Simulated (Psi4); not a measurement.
# U-r2SCAN/cc-pVTZ run of NCO (nco radical)

What is the vertical doublet–quartet gap of NCO (nco radical) at U-r2SCAN/cc-pVTZ? 

The results are computed with Psi4 1.11.

7 further runs of the same task are left out: 7 that didn't finish. Runs told in other sessions of the task aren't counted.

**Experimental background.**

From NIST CCCBDB, for the gas: dipole moment 0.64 D.

The runs below are set against these values where they give the same quantity.

## (1) Starting point

NCO has 3 atoms, charge 0, and is taken as a doublet. As SMILES, `[N]=C=O`. The shape is that of a PBE0-D4/def2-TZVP optimisation.

Bond lengths: N1–C2 1.222 Å, C2–O3 1.171 Å. Angles: N1–C2–O3 180.0°.

## (2) Energy and forces at U-r2SCAN/cc-pVTZ

The input, job.in:

```
memory 1600 mb

molecule m {
  0 2
  N      0.968200     0.423100     0.579200
  C     -0.013800    -0.006000    -0.008300
  O     -0.954400    -0.417100    -0.571000
  units angstrom
  symmetry c1
  no_reorient
  no_com
}

set globals {
  basis cc-pVTZ
  reference uks
  puream true
  e_convergence 1e-09
  d_convergence 1e-08
  scf_type pk
  dft_radial_points 99
  dft_spherical_points 590
  maxiter 100
}

energy_value, wavefunction = gradient("r2scan", return_wfn=True)
oeprop(wavefunction, "WIBERG_LOWDIN_INDICES", "LOWDIN_CHARGES", "QUADRUPOLE")
```

Launch:

```bash
psi4 job.in job.out -n 1
```

job.out (excerpt; [...] marks lines left out):

```text
[...]
  Running in c1 symmetry.
[...]
  Nuclear repulsion =   52.268880456139925
[...]
  Multiplicity = 2
[...]
  Nalpha       = 11
  Nbeta        = 10
[...]
    Number of basis functions: 90
[...]
   @UKS iter   1:  -167.87973490848478   -3.69684e-01   5.74903e-03 ADIIS/DIIS
[...]
   @UKS iter  13:  -167.98403643118240   -3.97904e-13   2.48274e-09 DIIS
[...]
   @S^2 Observed:                7.631140349E-01
[...]
    Orbital Energies [Eh]
    ---------------------
    Alpha Occupied:
       1A    -19.073209     2A    -14.239078     3A    -10.189938
       4A     -1.129779     5A     -0.932740     6A     -0.533814
       7A     -0.490113     8A     -0.465340     9A     -0.405403
      10A     -0.348510    11A     -0.303269
    Alpha Virtual:
      12A     -0.006738    13A      0.016557    14A      0.053467
      15A      0.247452    16A      0.276666    17A      0.284398
      18A      0.333090    19A      0.453009    20A      0.483849
      21A      0.500688    22A      0.532764    23A      0.572302
      24A      0.572529    25A      0.695669    26A      0.710244
[...]
  @UKS Final Energy:  -167.98403643118240
   => Energetics <=
    Nuclear Repulsion Energy =             52.2688804561399252
    One-Electron Energy =                -331.3279215093179459
    Two-Electron Energy =                 131.8109542627130395
    DFT Exchange-Correlation Energy =     -20.7359496407174078
    Empirical Dispersion Energy =           0.0000000000000000
    VV10 Nonlocal Energy =                  0.0000000000000000
    Total Energy =                       -167.9840364311824032
  UHF NO Occupations:
  HONO-2 :    9  A 1.9990564
  HONO-1 :   10  A 1.9950572
[...]
  -Total Gradient:
     Atom            X                  Y                   Z
    ------   -----------------  -----------------  -----------------
       1       -0.006205840670    -0.002715268931    -0.003711523501
       2       -0.002889760458    -0.001256503061    -0.001731034197
       3        0.009263945334     0.004045266189     0.005543296063
[...]
 Multipole Moments:
 ------------------------------------------------------------------------------------
     Multipole            Electronic (a.u.)      Nuclear  (a.u.)        Total (a.u.)
 ------------------------------------------------------------------------------------
 L = 1.  Multiply by 2.5417464519 to convert [e a0] to [Debye]
 Dipole X            :          1.5228739           -1.7774764           -0.2546025
 Dipole Y            :          0.6656524           -0.7768664           -0.1112140
 Dipole Z            :          0.9123375           -1.0646717           -0.1523342
 Magnitude           :                                                    0.3168544
 L = 2.  Multiply by 1.3450342976 to convert [e a0^2] to [Debye ang]
 Quadrupole XX       :        -63.0967475           49.4594486          -13.6372990
 Quadrupole XY       :        -22.5749361           21.6144293           -0.9605068
[...]
```

It took 23 s on 1 thread of Intel Xeon 6975P-C (Granite Rapids), shared host; peak memory 0.83 GiB.

## (3) The quartet, same level

The input, cno.xyz:

```xyz
3
CNO
N      0.968200     0.423100     0.579200
C     -0.013800    -0.006000    -0.008300
O     -0.954400    -0.417100    -0.571000
```

The input, calc.py:

```python
import psi4

psi4.set_memory('1600 MB')
psi4.set_num_threads(1)
psi4.set_output_file('output.dat', False)

with open('cno.xyz') as f:
    atoms = ''.join(f.readlines()[2:])
geom = psi4.geometry('0 4\n' + atoms + 'symmetry c1\nno_reorient\nno_com')

options = {'basis': 'cc-pVTZ', 'reference': 'uks', 'puream': True, 'e_convergence': 1e-09, 'd_convergence': 1e-08, 'scf_type': 'pk', 'dft_radial_points': 99, 'dft_spherical_points': 590, 'maxiter': 100}
psi4.set_options(options)

result, w = psi4.gradient("r2scan", return_wfn=True)
psi4.oeprop(w, "LOWDIN_CHARGES", "DIPOLE", "MAYER_INDICES", title="R2SCAN")
print('gradient / Eh bohr^-1')
print(result.np.round(6))
print(f'energy = {w.energy():.10f} Eh')
```

Launch:

```bash
python calc.py
```

output.dat (excerpt; [...] marks lines left out):

```text
[...]
  Running in c1 symmetry.
[...]
  Nuclear repulsion =   52.268880456139925
[...]
  Multiplicity = 4
[...]
  Nalpha       = 12
  Nbeta        = 9
[...]
    Number of basis functions: 90
[...]
   @UKS iter   1:  -167.65351726322615   -1.43467e-01   5.01814e-03 ADIIS/DIIS
[...]
   @UKS iter  13:  -167.74007568431819   -5.40012e-12   8.63013e-09 DIIS
[...]
   @S^2 Observed:                3.773373634E+00
[...]
  @UKS Final Energy:  -167.74007568431819
   => Energetics <=
    Nuclear Repulsion Energy =             52.2688804561399252
    One-Electron Energy =                -331.1855902191796304
    Two-Electron Energy =                 131.9823756041658385
    DFT Exchange-Correlation Energy =     -20.8057415254443079
    Empirical Dispersion Energy =           0.0000000000000000
    VV10 Nonlocal Energy =                  0.0000000000000000
    Total Energy =                       -167.7400756843181853
  UHF NO Occupations:
  HONO-2 :   10  A 1.0000000
  HONO-1 :   11  A 1.0000000
[...]
  -Total Gradient:
     Atom            X                  Y                   Z
    ------   -----------------  -----------------  -----------------
       1       -0.189256461823    -0.082647963608    -0.113243962212
       2        0.099319367719     0.043287340156     0.059458859157
       3        0.089730963361     0.039270681732     0.053661735796
[...]
 Multipole Moments:
 ------------------------------------------------------------------------------------
     Multipole            Electronic (a.u.)      Nuclear  (a.u.)        Total (a.u.)
 ------------------------------------------------------------------------------------
 L = 1.  Multiply by 2.5417464519 to convert [e a0] to [Debye]
 Dipole X            :          1.7385988           -1.7774764           -0.0388776
 Dipole Y            :          0.7596552           -0.7768664           -0.0172112
 Dipole Z            :          1.0414906           -1.0646717           -0.0231811
 Magnitude           :                                                    0.0484258
[...]
```

On the terminal:

```text
gradient / Eh bohr^-1
[[-0.189256 -0.082648 -0.113244]
 [ 0.099319  0.043287  0.059459]
 [ 0.089731  0.039271  0.053662]]
energy = -167.7400756843 Eh
```

It took 24 s on 1 thread of Intel Xeon 6975P-C (Granite Rapids), shared host; peak memory 0.83 GiB.

## (4) Outcome

Level: U-r2SCAN/cc-pVTZ.

```
                                        quantity          value
                           doublet: total energy  -167.98404 Eh
                          doublet: dipole moment         0.81 D
     doublet: HOMO energy (highest over α and β)       -7.88 eV
      doublet: LUMO energy (lowest over α and β)       -6.70 eV
                                   doublet: ⟨S²⟩          0.763
               doublet: largest force on an atom     0.593 eV/Å
                           quartet: total energy  -167.74008 Eh
                          quartet: dipole moment         0.12 D
     quartet: HOMO energy (highest over α and β)       -1.11 eV
                                   quartet: ⟨S²⟩          3.773
               quartet: largest force on an atom    12.111 eV/Å
vertical energy of the quartet above the doublet       6.639 eV
```

What this shows: At this shape the quartet lies 6.64 eV (153 kcal/mol) above the doublet. The largest force (doublet) is 0.59 eV/Å: the shape isn't a stationary point for this species at this level. Experiment gives 0.64 D for the dipole moment (NIST CCCBDB), so the computed value is 0.17 D (26 %) too high.
